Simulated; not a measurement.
**HCl+ (quartet): correlated methods under varied settings**

What do other methods and options give for HCl+ (quartet) at this geometry, and how long do they take?

The runs use an electronic-structure code, Gaussian basis; the settings change from run to run.

6 further runs of the same task are left out: 2 that didn't finish, 4 set aside as unsound or not needed. Runs told in other sessions of the task aren't counted.

### 1 What is computed

The geometry is a PBE0/def2-TZVP stationary point (not a proven minimum) of the parent state, kept for this charge and spin.

2 atoms, charge 1, spin multiplicity 4.

Atoms are counted from 1 here; the program's logs count them from 0.

Bond lengths: Cl1–H2 1.321 Å.

### 2 CCSD on ROHF/cc-pVDZ

in.yaml reads:

```yaml
crystal:
  periodic: [false, false, false]
  atoms:
    - {symbol: Cl, position_ang: [0.000000, 0.000000, 0.000000]}
    - {symbol: H, position_ang: [0.000000, 0.000000, 1.321200]}
basis:
  gaussian: {orbitals: cc-pVDZ}
total_charge: 1
magnetization: {spin_polarized: false, initial_magnetization: 3}
hamiltonian: {pseudopotentials: {relativity: scalar}}
correlation: {method: ccsd, electrons: outside_noble_gas}
```

The run is started by

```
$ dft run in.yaml --threads 1 --pin off --events-out ev --progress --plain --max-ram 2393MiB
```

Standard output:

```text
Functional definition: HF
  name "HF"
  cite "Fock, Z. Phys. 61, 126 (1930) doi:10.1007/BF01340294"
  parent pbe
  exchange = exact_x
  correlation = 0
239 factors; integrals over basis functions are off by at most 7.8e-4 eV
mean field evaluation 1: about -12533.4047 eV, gradient 8.1e0 eV
mean field evaluation 2: about -12533.4868 eV, gradient 8.2e0 eV
mean field evaluation 4: about -12533.9373 eV, gradient 4.8e-1 eV
mean field evaluation 8: about -12533.9434 eV, gradient 2.3e-4 eV
mean field evaluation 16: about -12533.8532 eV, gradient 5.1e-1 eV
mean field evaluation 32: about -12531.0296 eV, gradient 9.1e0 eV
mean field -12533.94342668 eV, -460.6139251186 hartree, gradient 1.6e-6 eV, S^2 3.750000; 1 other end points of the search recorded, 0 dependent functions left out
mean field evaluation 64: about -12534.0809 eV, gradient 2.5e-1 eV
determinant -12533.94342668 eV, -460.6139251186 hartree, with singles and doubles -12537.35756151 eV, -460.7393922594 hartree
determinant -12531.78106072 eV, -460.5344596353 hartree, with singles and doubles -12535.08975173 eV, -460.6560517872 hartree
5 core orbitals not correlated: weight in the atoms' cores, before any rotation towards them, 1.000 or more for the frozen orbitals, at most 0.000 for the correlated occupied ones
reference -12533.94342668 eV, -460.6139251186 hartree; 5, 2 occupied and 13, 16 virtual orbitals, 239 factors
second order -2.75893905 eV of doubles, -0.10005852 eV of singles
cycle   1  -3.41414188 eV  change   -7.0e-6 eV  update   3.2e-5
cycle   2  -3.41413888 eV  change    3.0e-6 eV  update   1.5e-5
cycle   3  -3.41413658 eV  change    2.3e-6 eV  update   2.8e-6
Total energy: -12537.35756326 eV, -460.7393923236 hartree
Relativity: scalar
```

Wall time 0.36 s (1 thread of Intel Xeon at 2.60GHz, shared host).

From the report: correlation -3.4141 eV; T1 0.013; largest double amplitude 0.05.

### 3 MP2 on UHF/cc-pVDZ

in.yaml reads:

```yaml
crystal:
  periodic: [false, false, false]
  atoms:
    - {symbol: Cl, position_ang: [0.000000, 0.000000, 0.000000]}
    - {symbol: H, position_ang: [0.000000, 0.000000, 1.321200]}
basis:
  gaussian: {orbitals: cc-pVDZ}
total_charge: 1
magnetization: {spin_polarized: true, initial_magnetization: 3}
correlation: {method: mp2, electrons: outside_noble_gas}
```

Launched as before.

Standard output:

```text
Functional definition: HF
  name "HF"
  cite "Fock, Z. Phys. 61, 126 (1930) doi:10.1007/BF01340294"
  parent pbe
  exchange = exact_x
  correlation = 0
240 factors; integrals over basis functions are off by at most 7.5e-4 eV
mean field evaluation 1: about -12499.6286 eV, gradient 7.8e0 eV
mean field evaluation 2: about -12499.7170 eV, gradient 7.9e0 eV
mean field evaluation 4: about -12500.2071 eV, gradient 8.4e-1 eV
mean field evaluation 8: about -12500.2173 eV, gradient 2.4e-3 eV
mean field -12500.21727394 eV, -459.3745118657 hartree, gradient 2.7e-6 eV, S^2 3.756772; 0 other end points of the search recorded, 0 dependent functions left out
5 core orbitals not correlated: weight in the atoms' cores, before any rotation towards them, 1.000 or more for the frozen orbitals, at most 0.000 for the correlated occupied ones
reference -12500.21727394 eV, -459.3745118657 hartree; 5, 2 occupied and 13, 16 virtual orbitals, 240 factors
second order -2.68895055 eV of doubles, -0.00000000 eV of singles
Total energy: -12502.90622449 eV, -459.4733289757 hartree
```

Run time: 0.12 s. Hardware: 1 thread of Intel Xeon at 2.60GHz, shared host.

From the report: ⟨S²⟩ of the determinant 3.757 (pure quartet: 3.75).

### 4 BCCD on UHF/cc-pVDZ

in.yaml: that of step 3 with these lines changed.

```diff
@@ -9,2 +9,3 @@
 magnetization: {spin_polarized: true, initial_magnetization: 3}
-correlation: {method: mp2, electrons: outside_noble_gas}
+correlation: {method: bccd, electrons: outside_noble_gas}
+output: {forces: true}
```

The command is unchanged.

Standard output, cut to the lines that bear on the results:

```text
Functional definition: HF
  name "HF"
  cite "Fock, Z. Phys. 61, 126 (1930) doi:10.1007/BF01340294"
  parent pbe
[...]
240 factors; integrals over basis functions are off by at most 7.5e-4 eV
[...]
mean field -12500.21727394 eV, -459.3745118657 hartree, gradient 2.7e-6 eV, S^2 3.756772; 1 other end points of the search recorded, 0 dependent functions left out
determinant -12500.21727394 eV, -459.3745118657 hartree, with singles and doubles -12503.49693258 eV, -459.4950370977 hartree
determinant -12498.04477411 eV, -459.2946739696 hartree, with singles and doubles -12501.23050568 eV, -459.4117474455 hartree
5 core orbitals not correlated: weight in the atoms' cores, before any rotation towards them, 1.000 or more for the frozen orbitals, at most 0.000 for the correlated occupied ones
reference -12500.21727394 eV, -459.3745118657 hartree; 5, 2 occupied and 13, 16 virtual orbitals, 240 factors
second order -2.68895055 eV of doubles, -0.00000000 eV of singles
cycle   1  -3.27823360 eV  change    1.4e-3 eV  update   1.2e-3
[...]
cycle   7  -3.27811988 eV  change   -1.5e-7 eV  update   3.4e-7
[...]
Total energy: -12503.49539381 eV, -459.4949805491 hartree
Atom 0 at     0.000000     0.000000     0.000000 Å, force     0.000000     0.000000   -10.924053 eV/Å
Atom 1 at     0.000000     0.000000     1.321200 Å, force     0.000000    -0.000000    10.924053 eV/Å
Dipole moment:    -0.000000     0.000000    -0.284939 e Å
```

Wall time 0.51 s (1 thread of Intel Xeon at 2.60GHz, shared host).

From the report: ⟨S²⟩ of the determinant 3.757 (pure quartet: 3.75); correlation -3.2781 eV; largest double amplitude 0.05.

### 5 NEVPT4(SD)(7,5)/def2-SVPD

in.yaml reads:

```yaml
crystal:
  periodic: [false, false, false]
  atoms:
    - {symbol: Cl, position_ang: [0.000000, 0.000000, 0.000000]}
    - {symbol: H, position_ang: [0.000000, 0.000000, 1.321200]}
basis:
  gaussian: {orbitals: def2-SVPD}
total_charge: 1
magnetization: {spin_polarized: false, initial_magnetization: 3}
correlation: {method: fic_nevpt4_sd, electrons: outside_noble_gas, active_space: {window: {electrons: 7, orbitals: 5}}}
```

Same command.

Standard output:

```text
Functional definition: HF
  name "HF"
  cite "Fock, Z. Phys. 61, 126 (1930) doi:10.1007/BF01340294"
  parent pbe
  exchange = exact_x
  correlation = 0
326 factors; integrals over basis functions are off by at most 1.3e-3 eV
mean field evaluation 1: about -12495.6618 eV, gradient 7.9e0 eV
mean field evaluation 2: about -12495.6847 eV, gradient 8.0e0 eV
mean field evaluation 4: about -12496.1821 eV, gradient 5.2e-1 eV
mean field evaluation 8: about -12496.1859 eV, gradient 3.1e-2 eV
mean field -12496.18595883 eV, -459.2263637678 hartree, gradient 1.2e-6 eV, S^2 3.750000; 0 other end points of the search recorded, 0 dependent functions left out
reference -12496.18595883 eV, -459.2263637678 hartree; 10, 7 occupied and 25, 28 virtual orbitals, 326 factors
state -12496.18595883 eV, -459.2263637678 hartree
state -12496.18595883 eV, -459.2263637678 hartree; corrected -12499.80767847 eV, -459.3594595099 hartree
Total energy: -12499.80767847 eV, -459.3594595099 hartree
```

Wall time 0.48 s (1 thread of Intel Xeon at 2.60GHz, shared host).

From the report: 3 determinants; active occupations 2.00, 2.00, 1.00, 1.00, 1.00.

### 6 CCSD on UHF/def2-SVPD

in.yaml reads:

```yaml
crystal:
  periodic: [false, false, false]
  atoms:
    - {symbol: Cl, position_ang: [0.000000, 0.000000, 0.000000]}
    - {symbol: H, position_ang: [0.000000, 0.000000, 1.321200]}
basis:
  gaussian: {orbitals: def2-SVPD}
total_charge: 1
magnetization: {spin_polarized: true, initial_magnetization: 3}
correlation: {method: ccsd, electrons: outside_noble_gas}
```

Launched as before.

Standard output, cut to the lines that bear on the results:

```text
Functional definition: HF
  name "HF"
  cite "Fock, Z. Phys. 61, 126 (1930) doi:10.1007/BF01340294"
  parent pbe
[...]
326 factors; integrals over basis functions are off by at most 1.3e-3 eV
[...]
mean field -12496.33034795 eV, -459.2316699702 hartree, gradient 1.5e-6 eV, S^2 3.757620; 1 other end points of the search recorded, 0 dependent functions left out
determinant -12496.33034795 eV, -459.2316699702 hartree, with singles and doubles -12499.78966715 eV, -459.3587976060 hartree
determinant -12494.17347542 eV, -459.1524063667 hartree, with singles and doubles -12497.53314743 eV, -459.2758720359 hartree
5 core orbitals not correlated: weight in the atoms' cores, before any rotation towards them, 1.000 or more for the frozen orbitals, at most 0.000 for the correlated occupied ones
reference -12496.33034795 eV, -459.2316699702 hartree; 5, 2 occupied and 25, 28 virtual orbitals, 326 factors
second order -2.84455179 eV of doubles, -0.00000000 eV of singles
cycle   1  -3.46064748 eV  change   -7.3e-2 eV  update   1.2e-2
[...]
cycle   8  -3.46775196 eV  change    9.0e-7 eV  update   6.6e-6
Total energy: -12499.79809991 eV, -459.3591075041 hartree
```

Run time: 0.51 s. Hardware: 1 thread of Intel Xeon at 2.60GHz, shared host.

From the report: ⟨S²⟩ of the determinant 3.758 (pure quartet: 3.75); correlation -3.4678 eV; T1 0.011; largest double amplitude 0.03.

### 7 MRCISD+Q(relaxed)(7,7)/cc-pVDZ

in.yaml reads:

```yaml
crystal:
  periodic: [false, false, false]
  atoms:
    - {symbol: Cl, position_ang: [0.000000, 0.000000, 0.000000]}
    - {symbol: H, position_ang: [0.000000, 0.000000, 1.321200]}
basis:
  gaussian: {orbitals: cc-pVDZ}
total_charge: 1
magnetization: {spin_polarized: false, initial_magnetization: 3}
correlation: {method: fic_mrcisd_q_relaxed, electrons: all, active_space: {window: {electrons: 7, orbitals: 7}}}
```

The command is unchanged.

Standard output, cut to the lines that bear on the results:

```text
Functional definition: HF
  name "HF"
  cite "Fock, Z. Phys. 61, 126 (1930) doi:10.1007/BF01340294"
  parent pbe
[...]
240 factors; integrals over basis functions are off by at most 7.5e-4 eV
[...]
mean field -12500.07792934 eV, -459.3693910462 hartree, gradient 1.7e-6 eV, S^2 3.750000; 0 other end points of the search recorded, 0 dependent functions left out
reference -12500.07792934 eV, -459.3693910462 hartree; 10, 7 occupied and 13, 16 virtual orbitals, 240 factors
state -12500.98517230 eV, -459.4027316098 hartree
contracted CI cycle   1: correlation 0.00000000 eV, 0.0000000000 hartree, residual 1.52e1 eV
contracted CI cycle   2: correlation -2.53514825 eV, -0.0931649798 hartree, residual 2.96e0 eV
contracted CI cycle   3: correlation -2.62210045 eV, -0.0963604141 hartree, residual 7.81e-1 eV
contracted CI cycle   4: correlation -2.63009731 eV, -0.0966542932 hartree, residual 2.49e-1 eV
contracted CI cycle   5: correlation -2.63074764 eV, -0.0966781925 hartree, residual 6.43e-2 eV
contracted CI cycle   6: correlation -2.63080186 eV, -0.0966801852 hartree, residual 2.17e-2 eV
contracted CI cycle   7: correlation -2.63080800 eV, -0.0966804107 hartree, residual 7.54e-3 eV
contracted CI cycle   8: correlation -2.63080886 eV, -0.0966804424 hartree, residual 2.75e-3 eV
contracted CI cycle   9: correlation -2.63080899 eV, -0.0966804473 hartree, residual 1.13e-3 eV
state -12500.98517230 eV, -459.4027316098 hartree; corrected -12503.72334734 eV, -459.5033576865 hartree
Total energy: -12503.72334734 eV, -459.5033576865 hartree
```

Run time: 1.8 s. Hardware: 1 thread of Intel Xeon at 2.60GHz, shared host.

From the report: 128 determinants; active occupations 1.99, 1.98, 1.00, 1.00, 1.00, 0.01, 0.01.

### 8 The runs in one table

Where basis and cores are those of an earlier FCI/cc-pVDZ run (-12503.5497 eV), and the records show the same count of frozen orbitals and kind of state, the miss against it is given; a blank cell means that this couldn't be shown.

| level | correlated | functions | energy (eV) | from FCI (meV) | time |
| --- | --- | --- | --- | --- | --- |
| CCSD on ROHF/cc-pVDZ (relativity set) | outside noble gas | 23 | -12537.3576 |  | 0.36 s |
| MP2 on UHF/cc-pVDZ | outside noble gas | 23 | -12502.9062 | 643.4 | 0.12 s |
| BCCD on UHF/cc-pVDZ | outside noble gas | 23 | -12503.4954 | 54.3 | 0.51 s |
| NEVPT4(SD)(7,5)/def2-SVPD | outside noble gas | 35 | -12499.8077 |  | 0.48 s |
| CCSD on UHF/def2-SVPD | outside noble gas | 35 | -12499.7981 |  | 0.51 s |
| MRCISD+Q(relaxed)(7,7)/cc-pVDZ | all | 23 | -12503.7233 |  | 1.8 s |

### 9 Results

```
quantity                                  value
    runs                                      6
quickest             MP2 on UHF/cc-pVDZ, 0.12 s
 slowest  MRCISD+Q(relaxed)(7,7)/cc-pVDZ, 1.8 s
```

**Reading.** Total energies in different bases, with other cores or another treatment of relativity can't be set against each other. MRCISD+Q(relaxed)(7,7)/cc-pVDZ took 15 times as long as MP2 on UHF/cc-pVDZ; the jobs differ in more than the method. Among the correlated runs with a miss given, it spans +54 to +643 meV.
